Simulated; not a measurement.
**LiTaO3, first-principles data**

LiTaO3:
```yaml
crystal:
  lattice:
    - [2.59535, 1.49842, 4.63812]
    - [-2.59535, 1.49842, 4.63812]
    - [0.00000, -2.99685, 4.63812]
  atoms:
    - { symbol: Li, position: [0.28170, 0.28170, 0.28170] }
    - { symbol: Li, position: [0.78170, 0.78170, 0.78170] }
    - { symbol: Ta, position: [0.99965, 0.99965, 0.99965] }
    - { symbol: Ta, position: [0.49965, 0.49965, 0.49965] }
    - { symbol: O, position: [0.61855, 0.22638, 0.86190] }
    - { symbol: O, position: [0.22638, 0.86190, 0.61855] }
    - { symbol: O, position: [0.86190, 0.61855, 0.22638] }
    - { symbol: O, position: [0.11855, 0.36190, 0.72638] }
    - { symbol: O, position: [0.72638, 0.11855, 0.36190] }
    - { symbol: O, position: [0.36190, 0.72638, 0.11855] }
```

Space group R3c (No. 161); conventional cell a = 5.1907 Å, b = 5.1907 Å, c = 13.9143 Å, α = 90.00°, β = 90.00°, γ = 120.00°.

Method: DFT-PBE with PAW potentials. Structure relaxed to zero pressure with the same functional. Other levels are named where they apply.

**Cell and energy**

```json
{
 "volume_per_atom": "10.82 Å³",
 "density": "7.24 g/cm³",
 "Formation energy from the elements (no fitted shifts)": "-2.70 eV/atom"
}
```

**Electronic structure**

```json
{
 "band_gap": "3.79 eV (smallest direct gap 3.82 eV)",
 "valence_band_maximum": "off the standard path, at k = (0.146, 0.146, 0.177) in fractions of the reciprocal vectors",
 "conduction_band_minimum": "at Γ",
 "Electron effective mass, band 1 of 2 at the edge": "2.5 along x, 0.62 along z (mₑ)",
 "Electron effective mass, band 2 of 2 at the edge": "1.1 along x, 0.62 along z (mₑ)",
 "hole_effective_mass": "1.5, 2.7, 10.0 mₑ (principal values)",
 "Gap with spin–orbit coupling": "3.67 eV"
}
```

**Mechanics**

```json
{
  "Bulk modulus (Birch–Murnaghan fit)": "1130 kbar",
  "Pressure derivative B′": "6.2"
}
```

Measured values beside these (the calculation is for a static lattice, so differences also hold thermal and zero-point effects unless the basis says static lattice):

| quantity | measured | PBE | basis and source |
|---|---|---|---|
| gap (eV) | 3.93 | 3.79 (3.67 with spin–orbit coupling) | experimental column, as cited; temperature not stated; as given in arXiv:1204.4024 |
| ΔH_f (eV/atom) | -2.94 | -2.70 | room temperature; 298 K; as given in Amanda Wang, Ryan Kingsbury, Matthew McDermott et al., Scientific Reports (2021), doi:10.1038/s41598-021-94550-5 |

The PBE relaxation kept the symmetry of its start. No spin polarisation was allowed. The references are the lowest solids computed at this level, not always the standard phases (solids in place of the gases). Scalar-relativistic: spin–orbit coupling is off unless named, which matters more the heavier the elements.

Potentials: the earlier of the program's two PAW sets.
